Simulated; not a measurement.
**AlH₂+ (triplet): inputs that go wrong at angle H2–Al1–H3 = 86.6°**

3 inputs are run for AlH₂+ (triplet) as typed; the log has to tell whether the result can be used and what must change.

Computed with an electronic-structure code, Gaussian basis. Level: the settings change from run to run.

14 further runs of the same task are left out: 9 that didn't finish, 5 set aside as unsound or not needed.

## (1) What is computed

The geometry derives from a PBE0/def2-TZVP stationary point (not a proven minimum). One angle is set to the value named; bond lengths are kept.

3 atoms, charge 1, spin multiplicity 3.

Atoms are counted from 1 here; the program's logs count them from 0.

Bond lengths: Al1–H2 1.722 Å, Al1–H3 1.722 Å. Angles: H2–Al1–H3 86.6°.

## (2) Input 1

File in.yaml:

```yaml
crystal:
  periodic: [false, false, false]
  atoms:
    - {symbol: Al, position_ang: [0.000000, 0.000000, -0.087134]}
    - {symbol: H, position_ang: [0.000000, 1.181122, 1.166243]}
    - {symbol: H, position_ang: [0.000000, -1.181122, 1.166243]}
basis:
  gaussian: {orbitals: def2-SVPD}
total_charge: 1
magnetization: {spin_polarized: false, initial_magnetization: 2}
correlation: {active_space: {window: {electrons: 4, orbitals: 4}, places: [1, 2]}}
```

On the command line:

```console
> dft run in.yaml --threads 1 --pin off --events-out ev --progress --plain --max-ram 2393MiB
```

The log of the run:

```text
Error: invalid value for `correlation.active_space`: name one of window, places and ras
```

Wall time 0.03 s (1 thread of Arm Neoverse V2, shared host).

**Diagnosis.** The run was refused. The active space is defined twice. Cure: keep one definition.

## (3) Input 2

File in.yaml:

```yaml
crystal:
  periodic: [false, false, false]
  atoms:
    - {symbol: Al, position_ang: [0.050000, 1.181122, 1.166243]}
    - {symbol: H, position_ang: [0.000000, 1.181122, 1.166243]}
    - {symbol: H, position_ang: [0.000000, -1.181122, 1.166243]}
basis:
  gaussian: {orbitals: def2-SVP}
total_charge: 1
magnetization: {spin_polarized: false, initial_magnetization: 2}
correlation: {active_space: {ras: {orbitals: [1, 2, 20], electrons: 4, max_holes: 3, max_particles: 3}, fixed_orbitals: true}}
```

The command is unchanged.

The log of the run:

```text
Functional definition: HF
  name "HF"
  cite "Fock, Z. Phys. 61, 126 (1930) doi:10.1007/BF01340294"
  parent pbe
  exchange = exact_x
  correlation = 0
260 factors; integrals over basis functions are off by at most 1.0e-3 eV
mean field evaluation 1: about -3838.4639 eV, gradient 1.2e1 eV
mean field evaluation 2: about -3838.4753 eV, gradient 1.2e1 eV
mean field evaluation 4: about -3839.1727 eV, gradient 1.0e0 eV
mean field evaluation 8: about -3839.2012 eV, gradient 7.0e-4 eV
mean field evaluation 16: about -3838.4906 eV, gradient 3.4e0 eV
mean field evaluation 32: about -3838.9248 eV, gradient 3.0e-6 eV
mean field evaluation 64: about -3838.9295 eV, gradient 4.8e-4 eV
mean field -3839.20121979 eV, -141.0880425233 hartree, gradient 6.5e-6 eV, S^2 2.000000; 9 other end points of the search recorded, 0 dependent functions left out
reference -3839.20121979 eV, -141.0880425233 hartree; 8, 6 occupied and 20, 22 virtual orbitals, 260 factors
state -3841.00820416 eV, -141.1544479740 hartree
Total energy: -3841.00820416 eV, -141.1544479740 hartree
```

Run time: 0.42 s. Hardware: 1 thread of Arm Neoverse V2, shared host.

**Diagnosis.** The run converged, which proves nothing about the input. One atom lies on top of another. The shortest distance is 0.05 Å, against 1.72 Å in the geometry of step 1. Its energy belongs to another geometry. Cure: restore its position.

## (4) Input 3

File in.yaml:

```yaml
crystal:
  periodic: [false, false, false]
  atoms:
    - {symbol: Al, position_ang: [0.000000, 0.000000, -0.087134]}
    - {symbol: H, position_ang: [0.000000, 1.181122, 1.166243]}
    - {symbol: H, position_ang: [0.000000, -1.181122, 1.166243]}
basis:
  gaussian: {orbitals: def2-SVP}
total_charge: 1
magnetization: {spin_polarized: true, initial_magnetization: 2}
correlation: {method: bccd_t, electrons: valence}
scf: {omitted_lower_state_checks: [cluster_reference]}
symmetry: c1
```

Launched as before.

The log of the run:

```text
Error: YAML parse error: error: line 13 column 1: unknown field `symmetry`, expected one of crystal, accuracy, basis, kpoints, hamiltonian, magnetization, projection, total_charge, correlation, batch, efield, external_charges, scf, relax, neb, saddle, md, ramp, phonons, dielectric, real_time, elastic, magnetic_configurations, gw, evaluate, workflow, output, checkpoint, execution
  --> <input>:13:1
   |
11 | correlation: {method: bccd_t, electrons: valence}
12 | scf: {omitted_lower_state_checks: [cluster_reference]}
13 | symmetry: c1
   | ^ unknown field `symmetry`, expected one of crystal, accuracy, basis, kpoints, hamiltonian, magnetization, projection, total_charge, correlation, batch, efield, external_charges, scf, relax, neb, saddle, md, ramp, phonons, dielectric, real_time, elastic, magnetic_configurations, gw, evaluate, workflow, output, checkpoint, execution
```

Wall time 0.03 s (1 thread of Arm Neoverse V2, shared host).

**Diagnosis.** The run was refused. The input holds a key that the program doesn't read here. To mend it, remove it or spell it as the reference does.

## (5) Summary

```
input                    level      ended                                                     cause    time
    1    CASSCF(4,4)/def2-SVPD    refused                         the active space is defined twice  0.03 s
    2           CISDT/def2-SVP  converged                           one atom lies on top of another  0.42 s
    3  BCCD(T) on UHF/def2-SVP    refused  the input holds a key that the program doesn't read here  0.03 s
```

2 refused, 1 converged. The input that converges on a wrong geometry or spin is the dangerous one: no error points at it, so geometry and ⟨S²⟩ have to be checked.
